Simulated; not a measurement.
In the unnamed program at the HSE06 level (PAW), MgF₂ in the rutile structure (P4_2/mnm) relaxes to a = 4.640 Å, c = 3.055 Å. Mg has 6 nearest neighbours from 1.99 Å (octahedral); F has 3 nearest neighbours from 1.99 Å (trigonal planar).

The Kohn–Sham gap is 9.40 eV (direct). The valence maximum lies at Γ and the conduction minimum at Γ.

The bulk modulus is 99.6 GPa. Bader charges are Mg +1.80, F -0.90 e.

Measured, for comparison: gap (eV) 12.40 [temperature not stated; as given in Andrés Aguado, Andrés Ayuela, José M. López et al., Journal of the Physical Society of Japan (1999), arXiv:cond-mat/9901145] against 9.40. The calculation is for a static lattice.

The cell was relaxed with HSE06 under the symmetry of its start. The hybrid was solved on a coarse mesh, the path and, where they were found, the r²SCAN edge points; its band edges are the extreme levels among these.

Potentials: the later of the program's two PAW sets.
